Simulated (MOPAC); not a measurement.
Input file for MOPAC: PM7 on C2H8O2 (a complex), monomers drawn apart or pushed together.

```
PM7 1SCF PRECISE CHARGE=0 THREADS=1
C2H8O2

C      0.67965386 1     0.15442824 1    -0.06062472 1
O     -0.51370295 1     0.21170296 1     0.72398516 1
H      1.01781459 1    -0.87471143 1    -0.20691514 1
H      1.44326810 1     0.69474244 1     0.49463225 1
H      0.53995054 1     0.63631019 1    -1.03192095 1
H     -1.21288817 1    -0.27053569 1     0.27076375 1
C      0.52013550 1     0.13572447 1     4.43729635 1
O      0.41894069 1    -0.90020418 1     3.47944820 1
H      1.11871501 1     0.98121910 1     4.07563883 1
H      1.01403303 1    -0.27734556 1     5.31724217 1
H     -0.46183911 1     0.51642124 1     4.74351411 1
H     -0.00629529 1    -0.54213354 1     2.68368730 1
```

The log:

```
*******************************************************************************
 **                                                                           **
 **                              MOPAC v23.2.5                                **
 **                                                                           **
 *******************************************************************************
 ** MOPAC's Digital Object Identifier: https://doi.org/10.5281/zenodo.6511958 **
 **                                                                           **
 ** Please cite the open-source release paper for use of this MOPAC version:  **
 ** J. E. Moussa and J. J. P. Stewart (2026)                                  **
 ** MOPAC: An open-source semiempirical molecular orbital program             **
 ** J. Open Source Softw., 11(119), 8025, https://doi.org/10.21105/joss.08025 **
 *******************************************************************************

                              PM7 CALCULATION RESULTS

 *******************************************************************************
 *  PM7        - The PM7 Hamiltonian to be used
 *
 *
 *
 *                 CHARGE ON SYSTEM = 0
 *
 *
 *
 *  PRECISE    - TIGHTER CRITERIA TO BE USED
 *  1SCF       - DO 1 SCF AND THEN STOP
 *  THREADS=1  - MULTI-THREADING NOT USED
 *  T=         - A TIME OF 172800.0 SECONDS REQUESTED
 *  DUMP=N     - RESTART FILE WRITTEN EVERY 7200.0 SECONDS REQUESTED
 *******************************************************************************
PM7 1SCF PRECISE CHARGE=0 THREADS=1
 C2H8O2

   ATOM   CHEMICAL          X               Y               Z
  NUMBER   SYMBOL      (ANGSTROMS)     (ANGSTROMS)     (ANGSTROMS)

     1       C          0.67965386  *   0.15442824  *  -0.06062472  *
     2       O         -0.51370295  *   0.21170296  *   0.72398516  *
     3       H          1.01781459  *  -0.87471143  *  -0.20691514  *
     4       H          1.44326810  *   0.69474244  *   0.49463225  *
     5       H          0.53995054  *   0.63631019  *  -1.03192095  *
     6       H         -1.21288817  *  -0.27053569  *   0.27076375  *
     7       C          0.52013550  *   0.13572447  *   4.43729635  *
     8       O          0.41894069  *  -0.90020418  *   3.47944820  *
     9       H          1.11871501  *   0.98121910  *   4.07563883  *
    10       H          1.01403303  *  -0.27734556  *   5.31724217  *
    11       H         -0.46183911  *   0.51642124  *   4.74351411  *
    12       H         -0.00629529  *  -0.54213354  *   2.68368730  *



          CARTESIAN COORDINATES

    NO.       ATOM           X           Y           Z

     1         C          0.6797      0.1544     -0.0606
     2         O         -0.5137      0.2117      0.7240
     3         H          1.0178     -0.8747     -0.2069
     4         H          1.4433      0.6947      0.4946
     5         H          0.5400      0.6363     -1.0319
     6         H         -1.2129     -0.2705      0.2708
     7         C          0.5201      0.1357      4.4373
     8         O          0.4189     -0.9002      3.4794
     9         H          1.1187      0.9812      4.0756
    10         H          1.0140     -0.2773      5.3172
    11         H         -0.4618      0.5164      4.7435
    12         H         -0.0063     -0.5421      2.6837

 General Reference for PM7:
 "Optimization of Parameters for Semiempirical Methods VI: More Modifications to the
 NDDO Approximations and Re-optimization of Parameters", J. J. P. Stewart, J. Mol. Mod., 1:32, 19 (2013)
 https://link.springer.com/article/10.1007/s00894-012-1667-x

           Empirical Formula: C2 H8 O2  =    12 atoms



      MOLECULAR POINT GROUP   :   C1


      RHF CALCULATION, NO. OF DOUBLY OCCUPIED LEVELS = 14


 -------------------------------------------------------------------------------
 PM7 1SCF PRECISE CHARGE=0 THREADS=1
 C2H8O2



     1SCF WAS SPECIFIED, SO BFGS WAS NOT USED
     SCF FIELD WAS ACHIEVED


                              PM7 CALCULATION
                                                       MOPAC v23.2.5 Linux




          FINAL HEAT OF FORMATION =       -101.38211 KCAL/MOL =    -424.18275 KJ/MOL


          COSMO AREA              =        120.37 SQUARE ANGSTROMS
          COSMO VOLUME            =         99.38 CUBIC ANGSTROMS

          IONIZATION POTENTIAL    =         10.316044 EV
          HOMO LUMO ENERGIES (EV) =        -10.316  2.545
          NO. OF FILLED LEVELS    =         14
          MOLECULAR WEIGHT        =         64.0840         POINT GROUP:  C1

          MOLECULAR DIMENSIONS (Angstroms)

            Atom       Atom       Distance
            H    10    H     5     6.43206
            H     6    H     4     2.82114
            H    11    H     3     2.58811


          SCF CALCULATIONS        =          1





   ATOM   CHEMICAL          X               Y               Z
  NUMBER   SYMBOL      (ANGSTROMS)     (ANGSTROMS)     (ANGSTROMS)

     1       C          0.67965386  *   0.15442824  *  -0.06062472  *
     2       O         -0.51370295  *   0.21170296  *   0.72398516  *
     3       H          1.01781459  *  -0.87471143  *  -0.20691514  *
     4       H          1.44326810  *   0.69474244  *   0.49463225  *
     5       H          0.53995054  *   0.63631019  *  -1.03192095  *
     6       H         -1.21288817  *  -0.27053569  *   0.27076375  *
     7       C          0.52013550  *   0.13572447  *   4.43729635  *
     8       O          0.41894069  *  -0.90020418  *   3.47944820  *
     9       H          1.11871501  *   0.98121910  *   4.07563883  *
    10       H          1.01403303  *  -0.27734556  *   5.31724217  *
    11       H         -0.46183911  *   0.51642124  *   4.74351411  *
    12       H         -0.00629529  *  -0.54213354  *   2.68368730  *

                             CARTESIAN COORDINATES

   1    C        0.679653860     0.154428240    -0.060624720
   2    O       -0.513702950     0.211702960     0.723985160
   3    H        1.017814590    -0.874711430    -0.206915140
   4    H        1.443268100     0.694742440     0.494632250
   5    H        0.539950540     0.636310190    -1.031920950
   6    H       -1.212888170    -0.270535690     0.270763750
   7    C        0.520135500     0.135724470     4.437296350
   8    O        0.418940690    -0.900204180     3.479448200
   9    H        1.118715010     0.981219100     4.075638830
  10    H        1.014033030    -0.277345560     5.317242170
  11    H       -0.461839110     0.516421240     4.743514110
  12    H       -0.006295290    -0.542133540     2.683687300


           Empirical Formula: C2 H8 O2  =    12 atoms



      MOLECULAR POINT GROUP   :   C1


                  EIGENVALUES
 -29.63263 -28.91455 -24.40863 -23.80440 -17.62150 -16.98468 -15.27225 -15.00278
 -14.71910 -14.42426 -12.69257 -12.00838 -11.06085 -10.31604   2.54533   3.41187
   5.13946   5.26926   5.63481   5.69817   5.71904   6.10610   6.32741   6.78633


              NET ATOMIC CHARGES AND DIPOLE CONTRIBUTIONS

  ATOM NO.   TYPE          CHARGE      No. of ELECS.   s-Pop       p-Pop
    1          C          -0.158262        4.1583     1.07410     3.08417
    2          O          -0.540102        6.5401     1.84920     4.69090
    3          H           0.123520        0.8765     0.87648
    4          H           0.144561        0.8554     0.85544
    5          H           0.121323        0.8787     0.87868
    6          H           0.312370        0.6876     0.68763
    7          C          -0.159431        4.1594     1.06899     3.09044
    8          O          -0.533112        6.5331     1.85023     4.68288
    9          H           0.112243        0.8878     0.88776
   10          H           0.137249        0.8628     0.86275
   11          H           0.114519        0.8855     0.88548
   12          H           0.325123        0.6749     0.67488
 DIPOLE           X         Y         Z       TOTAL
 POINT-CHG.     0.454     1.247    -1.611     2.087
 HYBRID        -0.475    -0.137    -0.353     0.608
 SUM           -0.021     1.110    -1.965     2.256


          ATOMIC ORBITAL ELECTRON POPULATIONS

     Atom    s        px        py        pz
    1  C   1.07410   0.89268   1.14260   1.04888
    2  O   1.84920   1.32899   1.81874   1.54316
    3  H   0.87648
    4  H   0.85544
    5  H   0.87868
    6  H   0.68763
    7  C   1.06899   1.13169   0.97295   0.98581
    8  O   1.85023   1.87312   1.41456   1.39521
    9  H   0.88776
   10  H   0.86275
   11  H   0.88548
   12  H   0.67488

 **********************
 *                    *
 * JOB ENDED NORMALLY *
 *                    *
 **********************




 == MOPAC DONE ==
```

The run finished.

Cost: around 0.03 core-seconds (rough).
